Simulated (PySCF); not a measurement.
# O₂: from the state search to spectroscopic constants

Aim: find the lowest electronic state of O₂, scan its bond at several levels of theory, and get bond length, wavenumber and dissociation energy from each curve.

Method: O def2-TZVPPD, no relativity; program: PySCF 2.14.0.

## 1. Input

A driver script around PySCF takes these settings:

| Quantity | Value |
| --- | --- |
| atoms | O, O |
| charge | 0 |
| basis | O def2-TZVPPD |
| Hamiltonian | no relativity |
| basis functions | 80 |
| electrons treated | 16 |
| masses in u | 15.9949, 15.9949 |
| levels | PBE0, PBE, r²SCAN, M06-2X, LDA, M06-L, B2PLYP, BLYP, HSE06, HF, MP2, SCS-MP2, CCSD, CCSD(T) |
| grid | 80 radial by 434 angular points |
| occupations | held fixed by the projection of orbital angular momentum |
| dissociation limit | O + O, each in its ground configuration |
| starting distance in angstrom | 1.200 |
| values of 2S to try | 0, 2, 4 |

On the command line:

```
$ OMP_NUM_THREADS=1 python dia.py task.json out
```

Further steps of the session: First curve: PBE0; Other states along the same grid; PBE (GGA); r²SCAN; M06-2X; LDA; M06-L (meta-GGA); B2PLYP (double hybrid); BLYP (GGA); HSE06 (range-separated hybrid); UHF; MP2 and coupled cluster.

Q: Predict the outcome of this session. Wanted: for each run, Re; ωe; De.

The runs gave:

Lowest PBE0 solution found, without spin–orbit coupling: ³Σg⁻ (triplet), unpaired electrons π ↑↑. State 2 has its PBE0 minimum 0.45 eV higher, as a spin-mixed determinant (⟨S²⟩ = 1.01), so this is no gap between pure states. The other levels ran on the lowest alone.

| level | Re (Å) | ωe (cm⁻¹) | De (eV) |
| --- | --- | --- | --- |
| UHF | 1.159 | 1964 | 1.54 |
| UHF-MP2 | 1.223 | 1465 | 5.47 |
| UHF-SCS-MP2 | 1.210 | 1559 | 4.97 |
| UHF-CCSD | 1.201 | 1664 | 4.62 |
| UHF-CCSD(T) | 1.212 | 1581 | 4.94 |
| LDA | 1.203 | 1622 | n/a |
| PBE | 1.218 | 1555 | 6.22 |
| BLYP | 1.229 | 1493 | 5.88 |
| r²SCAN | 1.206 | 1623 | 5.62 |
| M06-L | 1.205 | 1648 | 5.37 |
| PBE0 | 1.193 | 1713 | 5.39 |
| HSE06 | 1.193 | 1708 | 5.34 |
| M06-2X | 1.188 | 1764 | 5.32 |
| B2PLYP | 1.214 | 1540 | 5.30 |
| measured | 1.20752 | 1580.193 | n/a |

De is counted to O + O in their ground configurations.

Measured values: Huber and Herzberg, Constants of Diatomic Molecules, 1979.

Differences from the measured constants:

| level | Re (mÅ) | ωe (%) |
| --- | --- | --- |
| UHF | -49 | +24.3 |
| UHF-MP2 | +15 | -7.3 |
| UHF-SCS-MP2 | +3 | -1.3 |
| UHF-CCSD | -7 | +5.3 |
| UHF-CCSD(T) | +5 | +0.1 |
| LDA | -4 | +2.7 |
| PBE | +11 | -1.6 |
| BLYP | +22 | -5.5 |
| r²SCAN | -1 | +2.7 |
| M06-L | -3 | +4.3 |
| PBE0 | -15 | +8.4 |
| HSE06 | -15 | +8.1 |
| M06-2X | -19 | +11.6 |
| B2PLYP | +6 | -2.5 |

In words: Against the measured constants, the bond length is nearest at r²SCAN (-1 mÅ) and farthest at UHF (-49 mÅ); the wavenumber is nearest at UHF-CCSD(T) (+0.1 %) and farthest at UHF (+24.3 %). Hartree–Fock falls on the short and stiff side, its usual fault. PBE has the long and soft bond that GGAs tend to give. Of the levels with a De here, UHF gives the least (1.54 eV) and PBE the most (6.22 eV).

Correlated steps freeze 2 core orbitals. B2PLYP dipoles, levels and charges come from its SCF part alone. At UHF the stretched side of the curve climbs above De, by a hump or because the determinant held fixed goes to a higher limit.

**Sources of the measured values.**

From Huber and Herzberg, Constants of Diatomic Molecules, 1979, for the gas: bond length Re 1.20752 Å; harmonic wavenumber ωe 1580.19 cm⁻¹.
